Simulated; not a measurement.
# CHAlN (doublet): wave-function methods side by side, def2-QZVPP

Aim: climb from Hartree-Fock through coupled cluster for CHAlN (doublet) at one geometry and basis, and see what each rung misses.

Program: an electronic-structure code, Gaussian basis. Level of theory: def2-QZVPP, core rule «outside noble gas», up to 7 orbitals frozen. These are calculated values, not measurements.

The runs, in order: UHF; ROHF; CCSD(T) on UHF.

2 further runs of the same task are left out: 2 set aside as unsound or not needed. Runs told in other sessions of the task aren't counted.

## Step 1: The geometry

The geometry is a PBE0/def2-TZVP stationary point (not a proven minimum).

4 atoms, charge 0, spin multiplicity 2.

Atoms are counted from 1 here; the program's logs count them from 0.

Bond lengths: Al1–C2 2.001 Å, C2–N3 1.208 Å, N3–H4 1.022 Å. Angles: Al1–C2–N3 172.8°, C2–N3–H4 124.4°.

Geometry (Å):

```tsv
atom	x (Å)	y (Å)	z (Å)
Al1	-0.00001	-0.13082	2.26916
C2	0.00010	-0.11771	0.26776
N3	-0.00003	-0.26042	-0.93173
H4	-0.00006	0.50894	-1.60519
```

In the tables R marks a restricted open-shell determinant and U an unrestricted one; energies count from the table's Hartree-Fock row.

## Step 2: UHF

The input, in.yaml:

```yaml
crystal:
  periodic: [false, false, false]
  atoms:
    - {symbol: Al, position_ang: [-0.000010, -0.130819, 2.269156]}
    - {symbol: C, position_ang: [0.000100, -0.117705, 0.267760]}
    - {symbol: N, position_ang: [-0.000031, -0.260415, -0.931731]}
    - {symbol: H, position_ang: [-0.000059, 0.508939, -1.605185]}
basis:
  gaussian: {orbitals: "def2-QZVPP.json"}
magnetization: {spin_polarized: true, initial_magnetization: 1}
hamiltonian: {xc: hf}
output: {orbitals: {seedname: orbitals}}
```

Started as:

```bash
> dft run in.yaml --threads 1 --pin off --events-out ev --progress --plain --max-ram 2393MiB
```

The log of the run:

```text
Functional definition: HF
  name "HF"
  cite "Fock, Z. Phys. 61, 126 (1930) doi:10.1007/BF01340294"
  parent pbe
  exchange = exact_x
  correlation = 0
947 factors; their error is unknown
mean field evaluation 1: about -9107.7608 eV, gradient 2.1e1 eV
mean field evaluation 2: about -9109.4703 eV, gradient 1.2e1 eV
mean field evaluation 4: about -9110.1398 eV, gradient 1.2e0 eV
mean field evaluation 8: about -9110.1594 eV, gradient 1.8e-1 eV
mean field evaluation 16: about -9110.2141 eV, gradient 5.2e-2 eV
mean field evaluation 32: about -9110.2172 eV, gradient 4.3e-2 eV
mean field evaluation 64: about -9110.1900 eV, gradient 4.0e-1 eV
mean field evaluation 96: about -9110.2173 eV, gradient 3.2e-2 eV
mean field evaluation 128: about -9104.3161 eV, gradient 1.2e1 eV
mean field evaluation 160: about -9099.4335 eV, gradient 1.4e1 eV
mean field evaluation 192: about -9105.4695 eV, gradient 9.2e0 eV
mean field evaluation 224: about -9110.1526 eV, gradient 4.1e-1 eV
mean field evaluation 256: about -9110.2143 eV, gradient 2.8e-5 eV
mean field -9110.21754372 eV, -334.7943196044 hartree, gradient 5.9e-6 eV, S^2 0.856544; 5 other end points of the search recorded, 0 dependent functions left out
reference -9110.21754372 eV, -334.7943196044 hartree; 14, 13 occupied and 200, 201 virtual orbitals, 947 factors
Total energy: -9110.21754372 eV, -334.7943196044 hartree
```

It took 82 s on 1 thread of Arm Neoverse N1, shared host; peak memory 0.5 GiB.

From the report: ⟨S²⟩ of the determinant 0.857 (pure doublet: 0.75).

## Step 3: ROHF

Edit in.yaml of step 2 so:

```diff
@@ -9,3 +9,3 @@
   gaussian: {orbitals: "def2-QZVPP.json"}
-magnetization: {spin_polarized: true, initial_magnetization: 1}
+magnetization: {spin_polarized: false, initial_magnetization: 1}
 hamiltonian: {xc: hf}
```

The command is unchanged.

The log of the run:

```text
Functional definition: HF
  name "HF"
  cite "Fock, Z. Phys. 61, 126 (1930) doi:10.1007/BF01340294"
  parent pbe
  exchange = exact_x
  correlation = 0
947 factors; their error is unknown
mean field evaluation 1: about -9107.8272 eV, gradient 2.8e1 eV
mean field evaluation 2: about -9109.1269 eV, gradient 1.8e1 eV
mean field evaluation 4: about -9110.0394 eV, gradient 1.8e0 eV
mean field evaluation 8: about -9110.0587 eV, gradient 9.3e-2 eV
mean field evaluation 16: about -9110.1077 eV, gradient 3.4e-4 eV
mean field evaluation 32: about -9109.2737 eV, gradient 7.0e-1 eV
mean field evaluation 64: about -9109.1851 eV, gradient 1.4e0 eV
mean field evaluation 96: about -9109.2052 eV, gradient 1.6e0 eV
mean field -9110.10770380 eV, -334.7902830620 hartree, gradient 2.7e-5 eV, S^2 0.750000; 2 other end points of the search recorded, 0 dependent functions left out
reference -9110.10770380 eV, -334.7902830620 hartree; 14, 13 occupied and 200, 201 virtual orbitals, 947 factors
Total energy: -9110.10770380 eV, -334.7902830620 hartree
```

Run time: 20 s. Hardware: 1 thread of Arm Neoverse N1, shared host; peak memory 0.38 GiB.

## Step 4: CCSD(T) on UHF

Edit in.yaml of step 3 so:

```diff
@@ -9,4 +9,3 @@
   gaussian: {orbitals: "def2-QZVPP.json"}
-magnetization: {spin_polarized: false, initial_magnetization: 1}
-hamiltonian: {xc: hf}
-output: {orbitals: {seedname: orbitals}}
+magnetization: {spin_polarized: true, initial_magnetization: 1}
+correlation: {method: ccsd_t, electrons: outside_noble_gas}
```

Started as:

```bash
> dft run in.yaml --threads 4 --pin off --events-out ev --progress --plain --max-ram 9574MiB
```

The log of the run, shortened:

```text
Functional definition: HF
  name "HF"
  cite "Fock, Z. Phys. 61, 126 (1930) doi:10.1007/BF01340294"
  parent pbe
[...]
1292 factors; integrals over basis functions are off by at most 1.1e-3 eV
[...]
mean field -9110.21777807 eV, -334.7943282167 hartree, gradient 7.4e-6 eV, S^2 0.856551; 30 other end points of the search recorded, 0 dependent functions left out
determinant -9110.21777807 eV, -334.7943282167 hartree, with singles and doubles -9122.11666202 eV, -335.2316041366 hartree
determinant -9109.35030761 eV, -334.7624492652 hartree, with singles and doubles -9121.32203794 eV, -335.2024022403 hartree
determinant -9108.54469667 eV, -334.7328436094 hartree, with singles and doubles -9119.73365299 eV, -335.1440301699 hartree
determinant -9108.34850932 eV, -334.7256338573 hartree, with singles and doubles -9119.57712512 eV, -335.1382778769 hartree
[...]
determinant -9106.84590202 eV, -334.6704140573 hartree, with singles and doubles -9119.03201246 eV, -335.1182453559 hartree
determinant -9110.21458179 eV, -334.7942107555 hartree, with singles and doubles -9122.12688207 eV, -335.2319797162 hartree
determinant -9110.21777807 eV, -334.7943282167 hartree, with singles and doubles -9121.87296004 eV, -335.2226482538 hartree
determinant -9110.21458179 eV, -334.7942107555 hartree, with singles and doubles -9121.87472679 eV, -335.2227131807 hartree
[...]
7 core orbitals not correlated: weight in the atoms' cores, before any rotation towards them, 1.000 or more for the frozen orbitals, at most 0.000 for the correlated occupied ones
reference -9110.21458179 eV, -334.7942107555 hartree; 7, 6 occupied and 200, 201 virtual orbitals, 1292 factors
second order -11.17331555 eV of doubles, -0.00000000 eV of singles
cycle   1  -11.66014676 eV  change   -1.8e-6 eV  update   2.6e-6
perturbative correction -0.62266787 eV, -0.0228826222 hartree
Total energy: -9122.49739642 eV, -335.2455958676 hartree
```

Wall time 6 min (4 threads of Arm Neoverse N1, shared host); peak memory 7.5 GiB.

From the report: ⟨S²⟩ of the determinant 0.778 (pure doublet: 0.75); correlation -12.2828 eV; T1 0.027; largest double amplitude 0.09.

## Step 5: The ladder

No level here is safe as a reference; UCCSD(T) serves as a yardstick only. Rows without a time are mean-field rows or come out of runs for another level: lower rungs of the coupled-cluster runs, or the Hartree-Fock search.

```tsv
method	energy from the lowest ROHF (meV)	from UCCSD(T) (meV)	time
ROHF	0.0	+12389.7	
UHF	-109.8	+12279.9	82 s
UMP2	-11280.2	+1109.5	
UCCSD	-11767.0	+622.7	
UCCSD(T)	-12389.7	0	6 min
```

## Step 6: Outcome

```
                    quantity        value
UCCSD(T) from the ROHF energy  -12.3897 eV
          UMP2 from UCCSD(T)  +1109.5 meV
```

In words: Warnings: spin contamination.
